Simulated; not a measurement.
ZnGa₂Se₄ (I-4, No. 82; cell taken from a computed entry), treated with LDA (plane waves, PAW).

Settings: plane-wave cutoff 520 eV, 10×10×10 k mesh, Fermi–Dirac smearing 0.01 eV, scalar-relativistic PAW data made under PBE.

Cell (relaxed with PBEsol):

```xyz
7
Lattice="-2.7534 2.7534 5.4287 2.7534 -2.7534 5.4287 2.7534 2.7534 -5.4287" Properties=species:S:1:pos:R:3 pbc="T T T"
Zn     0.0000     0.0000     5.4287
Ga     2.7534     0.0000     2.7143
Ga     0.0000     0.0000     0.0000
Se    -1.3005     1.4794     3.9694
Se     1.4794     1.3005     6.8880
Se     4.0540     1.2740    -1.4593
Se     1.2740     1.4529     1.4593
```

Predict the band gap.


* **band gap**: 1.33 eV (direct)

Measured, for comparison: band gap 2.2 eV (temperature not stated, the source names no phase, no zero-point or thermal correction; as tabulated in Kim et al. (2020), doi:10.1038/s41597-020-00723-8).

Note: cell and atoms aren't relaxed at this level (largest force component 0.07 eV/Å, pressure -2.1 GPa); this cell isn't known to be the ambient phase, and symmetry holds it in the calculation.

Spin–orbit coupling is not included.

Computed values are for the static lattice.

It cost about 5 core-minutes (a rough figure) of CPU time.
